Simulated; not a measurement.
# H₂O+ (doublet): correlated methods under varied settings at angle H2–O1–H3 = 180.0°

What do other methods and options give for H₂O+ (doublet) at this geometry, and how long do they take?

Program: an electronic-structure code, Gaussian basis. Level of theory: the settings change from run to run. These are calculated values, not measurements.

11 further runs of the same task are left out: 3 for a mislabelled method, 5 that didn't finish, 3 set aside as unsound or not needed.

**1. The system**

The geometry derives from a PBE0/def2-TZVP stationary point (not a proven minimum). One angle is set to the value named; bond lengths are kept.

3 atoms, charge 1, spin multiplicity 2.

Atoms are counted from 1 here; the program's logs count them from 0.

Bond lengths: O1–H2 1.004 Å, O1–H3 1.004 Å. Angles: H2–O1–H3 180.0°.

**2. BCCD(T) on ROHF/6-31G***

Contents of in.yaml:

```yaml
crystal:
  periodic: [false, false, false]
  atoms:
    - {symbol: O, position_ang: [0.000000, 0.000000, 0.000000]}
    - {symbol: H, position_ang: [0.000000, 0.000000, -1.003807]}
    - {symbol: H, position_ang: [0.000000, 0.000000, 1.003807]}
basis:
  gaussian: {orbitals: "6-31G*"}
total_charge: 1
magnetization: {spin_polarized: false, initial_magnetization: 1}
correlation: {method: bccd_t, electrons: valence}
scf: {lower_state_search: off}
```

Started as:

```sh
dft run in.yaml --threads 1 --pin off --events-out ev --progress --plain --max-ram 2393MiB
```

The program printed:

```text
Functional definition: HF
  name "HF"
  cite "Fock, Z. Phys. 61, 126 (1930) doi:10.1007/BF01340294"
  parent pbe
  exchange = exact_x
  correlation = 0
these checks for a lower state are left out or cut short: stability, starts, cluster_reference, orbital_swaps, neighbouring_geometries, increment
189 factors; integrals over basis functions are off by at most 6.6e-4 eV
mean field evaluation 1: about -2054.5596 eV, gradient 3.3e1 eV
mean field evaluation 2: about -2054.5589 eV, gradient 3.3e1 eV
mean field evaluation 4: about -2056.4547 eV, gradient 1.2e0 eV
mean field evaluation 8: about -2056.4584 eV, gradient 4.5e-5 eV
mean field -2056.45842063 eV, -75.5734530407 hartree, gradient 3.8e-7 eV, S^2 0.750000; 0 other end points of the search recorded, 0 dependent functions left out
1 core orbitals not correlated: weight in the atoms' cores, before any rotation towards them, 1.000 or more for the frozen orbitals, at most 0.000 for the correlated occupied ones
reference -2056.45842063 eV, -75.5734530407 hartree; 4, 3 occupied and 14, 15 virtual orbitals, 189 factors
second order -3.79856755 eV of doubles, -0.08266143 eV of singles
cycle   1  -4.19296027 eV  change   -3.1e-1 eV  update   3.2e-2
cycle   2  -4.28112296 eV  change   -8.8e-2 eV  update   1.1e-2
cycle   3  -4.29687093 eV  change   -1.6e-2 eV  update   4.1e-3
cycle   4  -4.29750461 eV  change   -6.3e-4 eV  update   1.6e-3
cycle   5  -4.29803654 eV  change   -5.3e-4 eV  update   4.3e-4
cycle   6  -4.29817691 eV  change   -1.4e-4 eV  update   1.0e-4
cycle   7  -4.29822918 eV  change   -5.2e-5 eV  update   2.3e-5
cycle   8  -4.29823277 eV  change   -3.6e-6 eV  update   4.8e-6
perturbative correction -0.04390416 eV, -0.0016134483 hartree
Total energy: -2060.80055757 eV, -75.7330236298 hartree
Checks for a lower state left out: stability, starts, cluster_reference, orbital_swaps, neighbouring_geometries, increment
```

Wall time 0.33 s (1 thread of Arm Neoverse V1, shared host).

From the report: correlation -4.3421 eV; largest double amplitude 0.05.

**3. BCCD on ROHF/6-31G***

in.yaml: that of step 2 with these lines changed.

```diff
@@ -10,3 +10,4 @@
 magnetization: {spin_polarized: false, initial_magnetization: 1}
-correlation: {method: bccd_t, electrons: valence}
+correlation: {method: bccd, electrons: all}
 scf: {lower_state_search: off}
+output: {forces: true}
```

The command is unchanged.

The program printed, cut to the lines that bear on the results:

```text
Functional definition: HF
  name "HF"
  cite "Fock, Z. Phys. 61, 126 (1930) doi:10.1007/BF01340294"
  parent pbe
[...]
189 factors; integrals over basis functions are off by at most 6.6e-4 eV
[...]
mean field -2056.45842063 eV, -75.5734530407 hartree, gradient 3.8e-7 eV, S^2 0.750000; 0 other end points of the search recorded, 0 dependent functions left out
reference -2056.45842063 eV, -75.5734530407 hartree; 5, 4 occupied and 14, 15 virtual orbitals, 189 factors
second order -3.86173860 eV of doubles, -0.08347597 eV of singles
cycle   1  -4.25109231 eV  change   -3.0e-1 eV  update   3.2e-2
[...]
cycle   9  -4.35611289 eV  change   -3.6e-7 eV  update   8.5e-7
[...]
Total energy: -2060.81453353 eV, -75.7335372368 hartree
Atom 0 at     0.000000     0.000000     0.000000 Å, force    -0.000000     0.000000     0.000000 eV/Å
Atom 1 at     0.000000     0.000000    -1.003807 Å, force    -0.000000    -0.000000     0.079846 eV/Å
Atom 2 at     0.000000     0.000000     1.003807 Å, force     0.000000     0.000000    -0.079846 eV/Å
Dipole moment:     0.000000    -0.000000    -0.000000 e Å
Checks for a lower state left out: starts, cluster_reference, orbital_swaps, neighbouring_geometries, increment
```

Run time: 0.36 s. Hardware: 1 thread of Arm Neoverse V1, shared host.

From the report: correlation -4.3561 eV; largest double amplitude 0.05.

**4. MP2 on UHF/cc-pVDZ**

Contents of in.yaml:

```yaml
crystal:
  periodic: [false, false, false]
  atoms:
    - {symbol: O, position_ang: [0.000000, 0.000000, 0.000000]}
    - {symbol: H, position_ang: [0.000000, 0.000000, -1.003807]}
    - {symbol: H, position_ang: [0.000000, 0.000000, 1.003807]}
basis:
  gaussian: {orbitals: cc-pVDZ}
total_charge: 1
magnetization: {spin_polarized: true, initial_magnetization: 1}
correlation: {method: mp2, electrons: outside_noble_gas}
scf: {lower_state_search: light}
output: {forces: true}
```

The command is unchanged.

The program printed, cut to the lines that bear on the results:

```text
Functional definition: HF
  name "HF"
  cite "Fock, Z. Phys. 61, 126 (1930) doi:10.1007/BF01340294"
  parent pbe
[...]
215 factors; integrals over basis functions are off by at most 1.4e-3 eV
[...]
mean field -2057.14216632 eV, -75.5985802314 hartree, gradient 2.3e-6 eV, S^2 0.756835; 2 other end points of the search recorded, 0 dependent functions left out
1 core orbitals not correlated: weight in the atoms' cores, before any rotation towards them, 1.000 or more for the frozen orbitals, at most 0.000 for the correlated occupied ones
reference -2057.14216632 eV, -75.5985802314 hartree; 4, 3 occupied and 19, 20 virtual orbitals, 215 factors
second order -4.10075070 eV of doubles, -0.00000000 eV of singles
[...]
Total energy: -2061.24291703 eV, -75.7492800401 hartree
Atom 0 at     0.000000     0.000000     0.000000 Å, force     0.000000     0.000000    -0.000000 eV/Å
Atom 1 at     0.000000     0.000000    -1.003807 Å, force    -0.000000    -0.000000     0.359957 eV/Å
Atom 2 at     0.000000     0.000000     1.003807 Å, force     0.000000    -0.000000    -0.359957 eV/Å
Dipole moment:     0.000000     0.000000     0.000000 e Å
```

Run time: 0.12 s. Hardware: 1 thread of Arm Neoverse V1, shared host.

From the report: ⟨S²⟩ of the determinant 0.757 (pure doublet: 0.75).

**5. CCSDT(Q) on UHF/cc-pVDZ**

in.yaml: that of step 4 with these lines changed.

```diff
@@ -10,4 +10,2 @@
 magnetization: {spin_polarized: true, initial_magnetization: 1}
-correlation: {method: mp2, electrons: outside_noble_gas}
-scf: {lower_state_search: light}
-output: {forces: true}
+correlation: {method: ccsdt_q, electrons: valence}
```

The command is unchanged.

The program printed, cut to the lines that bear on the results:

```text
Functional definition: HF
  name "HF"
  cite "Fock, Z. Phys. 61, 126 (1930) doi:10.1007/BF01340294"
  parent pbe
[...]
368 factors; integrals over basis functions are off by at most 9.0e-8 eV
[...]
mean field -2057.14216728 eV, -75.5985802665 hartree, gradient 2.3e-6 eV, S^2 0.756835; 2 other end points of the search recorded, 0 dependent functions left out
1 core orbitals not correlated: weight in the atoms' cores, before any rotation towards them, 1.000 or more for the frozen orbitals, at most 0.000 for the correlated occupied ones
reference -2057.14216728 eV, -75.5985802665 hartree; 4, 3 occupied and 19, 20 virtual orbitals, 368 factors
second order -4.10076792 eV of doubles, -0.00000000 eV of singles
cycle   1  -4.41013517 eV  change   -3.1e-1 eV  update   3.4e-2
[...]
cycle  11  -4.58656137 eV  change   -6.5e-7 eV  update   5.4e-7
perturbative correction -0.00532425 eV, -0.0001956625 hartree
Total energy: -2061.73405290 eV, -75.7673289504 hartree
```

Wall time 2.8 s (1 thread of Arm Neoverse V1, shared host).

From the report: ⟨S²⟩ of the determinant 0.757 (pure doublet: 0.75); correlation -4.5919 eV; T1 0.006; largest double amplitude 0.05.

**6. MRCISD+Q(1,4)/def2-mTZVP**

Contents of in.yaml:

```yaml
crystal:
  periodic: [false, false, false]
  atoms:
    - {symbol: O, position_ang: [0.000000, 0.000000, 0.000000]}
    - {symbol: H, position_ang: [0.000000, 0.000000, -1.003807]}
    - {symbol: H, position_ang: [0.000000, 0.000000, 1.003807]}
basis:
  gaussian: {orbitals: def2-mTZVP, point_charges: [{charge: -1.00, position_ang: [3.785, 0.608, -0.149]}]}
total_charge: 1
magnetization: {spin_polarized: false, initial_magnetization: 1}
correlation: {method: fic_mrcisd_q, electrons: valence, active_space: {window: {electrons: 1, orbitals: 4}, states: [{multiplicity: 2, weights: [1, 0.5, 0.5]}], root: 1}}
accuracy: high
```

The command is unchanged.

The program printed, cut to the lines that bear on the results:

```text
Functional definition: HF
  name "HF"
  cite "Fock, Z. Phys. 61, 126 (1930) doi:10.1007/BF01340294"
  parent pbe
[...]
495 factors; integrals over basis functions are off by at most 3.7e-9 eV
[...]
mean field -2061.05246000 eV, -75.7422808736 hartree, gradient 9.8e-9 eV, S^2 0.750000; 5 other end points of the search recorded, 0 dependent functions left out
reference -2061.05246000 eV, -75.7422808736 hartree; 5, 4 occupied and 25, 26 virtual orbitals, 495 factors
state -2060.70746650 eV, -75.7296025960 hartree
state -2048.52085742 eV, -75.2817529729 hartree
state -2044.70448662 eV, -75.1415039327 hartree
contracted CI cycle   1: correlation 0.00000000 eV, 0.0000000000 hartree, residual 2.48e1 eV
contracted CI cycle   2: correlation -4.75661781 eV, -0.1748024803 hartree, residual 3.63e0 eV
contracted CI cycle   3: correlation -4.89028087 eV, -0.1797145071 hartree, residual 7.96e-1 eV
[...]
contracted CI cycle  73: correlation -4.75966261 eV, -0.1749143746 hartree, residual 7.48e-8 eV
contracted CI cycle  74: correlation -4.75966261 eV, -0.1749143746 hartree, residual 8.19e-8 eV
contracted CI cycle  75: correlation -4.75966261 eV, -0.1749143746 hartree, residual 5.74e-6 eV
contracted CI cycle  76: correlation -4.75966261 eV, -0.1749143746 hartree, residual 8.10e-8 eV
contracted CI cycle  77: correlation -4.75966261 eV, -0.1749143746 hartree, residual 8.16e-8 eV
contracted CI cycle  78: correlation -4.75966261 eV, -0.1749143746 hartree, residual 3.58e-7 eV
contracted CI cycle  79: correlation -4.75966261 eV, -0.1749143746 hartree, residual 4.93e-8 eV
contracted CI cycle  80: correlation -4.75966261 eV, -0.1749143746 hartree, residual 2.31e-8 eV
contracted CI cycle  81: correlation -4.75966261 eV, -0.1749143746 hartree, residual 1.03e-8 eV
state -2044.70448662 eV, -75.1415039327 hartree; corrected -2050.07365534 eV, -75.3388172439 hartree
WARN: 1 active orbitals are nearly empty or full. The corrections depend on them more than the energy does, and are more stable in an active space without them
Total energy: -2054.04702346 eV, -75.4848358289 hartree
```

Run time: 1.8 s. Hardware: 1 thread of Arm Neoverse V1, shared host.

From the report: 4 determinants; active occupations (of the averaged states) 0.50, 0.25, 0.25, 0.00. The report marks this result as in doubt.

**7. CCSD(T) on UHF/6-31++G****

Contents of in.yaml:

```yaml
crystal:
  periodic: [false, false, false]
  atoms:
    - {symbol: O, position_ang: [0.000000, 0.000000, 0.000000]}
    - {symbol: H, position_ang: [0.000000, 0.000000, -1.003807]}
    - {symbol: H, position_ang: [0.000000, 0.000000, 1.003807]}
basis:
  gaussian: {orbitals: "6-31++G**"}
total_charge: 1
magnetization: {spin_polarized: true, initial_magnetization: 1}
correlation: {method: ccsd_t, electrons: all}
output: {forces: true}
```

The command is unchanged.

The program printed, cut to the lines that bear on the results:

```text
Functional definition: HF
  name "HF"
  cite "Fock, Z. Phys. 61, 126 (1930) doi:10.1007/BF01340294"
  parent pbe
[...]
283 factors; integrals over basis functions are off by at most 2.7e-4 eV
[...]
mean field -2057.03063849 eV, -75.5944816591 hartree, gradient 3.1e-6 eV, S^2 0.757469; 2 other end points of the search recorded, 0 dependent functions left out
reference -2057.03063849 eV, -75.5944816591 hartree; 5, 4 occupied and 26, 27 virtual orbitals, 283 factors
second order -4.00537759 eV of doubles, -0.00000000 eV of singles
cycle   1  -4.29698085 eV  change   -2.9e-1 eV  update   3.5e-2
[...]
cycle   9  -4.42186290 eV  change    1.5e-6 eV  update   2.7e-6
perturbative correction -0.05759334 eV, -0.0021165162 hartree
[...]
Total energy: -2061.51009473 eV, -75.7590986395 hartree
Atom 0 at     0.000000     0.000000     0.000000 Å, force    -0.000000    -0.000000     0.000000 eV/Å
Atom 1 at     0.000000     0.000000    -1.003807 Å, force     0.000000    -0.000000     0.450106 eV/Å
Atom 2 at     0.000000     0.000000     1.003807 Å, force    -0.000000     0.000000    -0.450106 eV/Å
Dipole moment:    -0.000000    -0.000000    -0.000000 e Å
```

Run time: 1 s. Hardware: 1 thread of Arm Neoverse V1, shared host.

From the report: ⟨S²⟩ of the determinant 0.757 (pure doublet: 0.75); correlation -4.4795 eV; T1 0.007; largest double amplitude 0.04.

**8. CASSCF(1,6)/6-31G**

Contents of in.yaml:

```yaml
crystal:
  periodic: [false, false, false]
  atoms:
    - {symbol: O, position_ang: [0.000000, 0.000000, 0.000000]}
    - {symbol: H, position_ang: [0.000000, 0.000000, -1.003807]}
    - {symbol: H, position_ang: [0.000000, 0.000000, 1.003807]}
basis:
  gaussian: {orbitals: 6-31G, fitting: {mean_field: def2-universal-jkfit}, point_charges: [{charge: 0.50, position_ang: [3.002, 0.937, -0.095]}]}
total_charge: 1
magnetization: {spin_polarized: false, initial_magnetization: 1}
correlation: {active_space: {window: {electrons: 1, orbitals: 6}}}
scf: {lower_state_search: off}
```

Same command.

The program printed:

```text
Functional definition: HF
  name "HF"
  cite "Fock, Z. Phys. 61, 126 (1930) doi:10.1007/BF01340294"
  parent pbe
  exchange = exact_x
  correlation = 0
these checks for a lower state are left out or cut short: stability, starts, cluster_reference, orbital_swaps, neighbouring_geometries, increment
113 factors; integrals over basis functions are off by at most 2.6e-2 eV
mean field evaluation 1: about -2052.2225 eV, gradient 3.2e1 eV
mean field evaluation 2: about -2053.7473 eV, gradient 1.4e1 eV
mean field evaluation 4: about -2054.1324 eV, gradient 1.1e-1 eV
mean field -2054.13278036 eV, -75.4879873370 hartree, gradient 2.7e-6 eV, S^2 0.750000; 0 other end points of the search recorded, 0 dependent functions left out
reference -2054.13278036 eV, -75.4879873370 hartree; 5, 4 occupied and 8, 9 virtual orbitals, 113 factors
state -2054.13278036 eV, -75.4879873370 hartree
Total energy: -2054.13278036 eV, -75.4879873370 hartree
Checks for a lower state left out: stability, starts, cluster_reference, orbital_swaps, neighbouring_geometries, increment
```

Run time: 0.06 s. Hardware: 1 thread of Arm Neoverse V1, shared host.

From the report: 6 determinants; active occupations 1.00, 0.00, 0.00, 0.00, 0.00, 0.00. With so small a space the active step adds no correlation: the energy is the mean field's.

**9. CCSDT(Q)/B on ROHF/cc-pVDZ**

Contents of in.yaml:

```yaml
crystal:
  periodic: [false, false, false]
  atoms:
    - {symbol: O, position_ang: [0.000000, 0.000000, 0.000000]}
    - {symbol: H, position_ang: [0.000000, 0.000000, -1.003807]}
    - {symbol: H, position_ang: [0.000000, 0.000000, 1.003807]}
basis:
  gaussian: {orbitals: cc-pVDZ}
total_charge: 1
magnetization: {spin_polarized: false, initial_magnetization: 1}
correlation: {method: ccsdt_q_b, electrons: all, diis_vectors: 12}
scf: {omitted_lower_state_checks: [cluster_reference]}
```

The command is unchanged.

The program printed, cut to the lines that bear on the results:

```text
Functional definition: HF
  name "HF"
  cite "Fock, Z. Phys. 61, 126 (1930) doi:10.1007/BF01340294"
  parent pbe
[...]
368 factors; integrals over basis functions are off by at most 9.0e-8 eV
[...]
mean field -2057.01384465 eV, -75.5938644968 hartree, gradient 2.5e-6 eV, S^2 0.750000; 2 other end points of the search recorded, 0 dependent functions left out
reference -2057.01384465 eV, -75.5938644968 hartree; 5, 4 occupied and 19, 20 virtual orbitals, 368 factors
second order -4.20046199 eV of doubles, -0.08505392 eV of singles
cycle   1  -4.59399234 eV  change   -3.1e-1 eV  update   3.4e-2
[...]
cycle  11  -4.76760628 eV  change   -5.6e-7 eV  update   5.4e-7
perturbative correction -0.00533300 eV, -0.0001959840 hartree
Total energy: -2061.78678393 eV, -75.7692667800 hartree
Checks for a lower state left out: cluster_reference
```

Wall time 4.6 s (1 thread of Arm Neoverse V1, shared host).

From the report: correlation -4.7729 eV; T1 0.011; largest double amplitude 0.05.

**10. CCSDT(Q)/B on UHF/cc-pVDZ**

Contents of in.yaml:

```yaml
crystal:
  periodic: [false, false, false]
  atoms:
    - {symbol: O, position_ang: [0.000000, 0.000000, 0.000000]}
    - {symbol: H, position_ang: [0.000000, 0.000000, -1.003807]}
    - {symbol: H, position_ang: [0.000000, 0.000000, 1.003807]}
basis:
  gaussian: {orbitals: cc-pVDZ}
total_charge: 1
magnetization: {spin_polarized: true, initial_magnetization: 1}
correlation: {method: ccsdt_q_b, electrons: outside_noble_gas}
output: {forces: true}
```

Same command.

The program printed, cut to the lines that bear on the results:

```text
Functional definition: HF
  name "HF"
  cite "Fock, Z. Phys. 61, 126 (1930) doi:10.1007/BF01340294"
  parent pbe
[...]
368 factors; integrals over basis functions are off by at most 9.0e-8 eV
[...]
mean field -2057.14216728 eV, -75.5985802665 hartree, gradient 2.3e-6 eV, S^2 0.756835; 2 other end points of the search recorded, 0 dependent functions left out
1 core orbitals not correlated: weight in the atoms' cores, before any rotation towards them, 1.000 or more for the frozen orbitals, at most 0.000 for the correlated occupied ones
reference -2057.14216728 eV, -75.5985802665 hartree; 4, 3 occupied and 19, 20 virtual orbitals, 368 factors
second order -4.10076792 eV of doubles, -0.00000000 eV of singles
cycle   1  -4.41013516 eV  change   -3.1e-1 eV  update   3.4e-2
[...]
cycle  11  -4.58656136 eV  change   -6.9e-7 eV  update   5.4e-7
perturbative correction -0.00528404 eV, -0.0001941849 hartree
[...]
Total energy: -2061.73401268 eV, -75.7673274724 hartree
Atom 0 at     0.000000     0.000000     0.000000 Å, force     0.000000     0.000000    -0.000000 eV/Å
Atom 1 at     0.000000     0.000000    -1.003807 Å, force     0.000000     0.000000     0.312044 eV/Å
Atom 2 at     0.000000     0.000000     1.003807 Å, force    -0.000000    -0.000000    -0.312044 eV/Å
Dipole moment:    -0.000000    -0.000000     0.000000 e Å
```

It took 13 s on 1 thread of Arm Neoverse V1, shared host.

From the report: ⟨S²⟩ of the determinant 0.757 (pure doublet: 0.75); correlation -4.5918 eV; T1 0.006; largest double amplitude 0.05.

**11. The runs in one table**

Where basis and cores are those of an earlier FCI/cc-pVDZ run (-2061.7334 eV), and the state is the same kind, the miss against it is given. † marks a result that the program doubts.

```
                                                                           level         correlated  functions  energy (eV)  from FCI (meV)    time
                                                          BCCD(T) on ROHF/6-31G*            valence         19   -2060.8006                  0.33 s
                                                             BCCD on ROHF/6-31G*                all         19   -2060.8145                  0.36 s
                                                              MP2 on UHF/cc-pVDZ  outside noble gas         24   -2061.2429           490.5  0.12 s
                                                         CCSDT(Q) on UHF/cc-pVDZ            valence         24   -2061.7341            -0.6   2.8 s
MRCISD+Q(1,4)/def2-mTZVP (excited root 1 of an average, beside a point charge) †            valence         30   -2054.0470                   1.8 s
                                                        CCSD(T) on UHF/6-31++G**                all         31   -2061.5101                     1 s
                                       CASSCF(1,6)/6-31G (beside a point charge)                            13   -2054.1328                  0.06 s
                                                      CCSDT(Q)/B on ROHF/cc-pVDZ                all         24   -2061.7868                   4.6 s
                                                       CCSDT(Q)/B on UHF/cc-pVDZ  outside noble gas         24   -2061.7340            -0.6    13 s
```

**12. Results**

| quantity | value |
| --- | --- |
| runs | 9 |
| quickest | CASSCF(1,6)/6-31G (beside a point charge), 0.06 s |
| slowest | CCSDT(Q)/B on UHF/cc-pVDZ, 13 s |

What this shows: Total energies in different bases, with other cores or another treatment of relativity can't be set against each other. CCSDT(Q)/B on UHF/cc-pVDZ took 217 times as long as CASSCF(1,6)/6-31G (beside a point charge); the jobs differ in more than the method. Among the correlated runs with a miss given, it spans -1 to +490 meV.
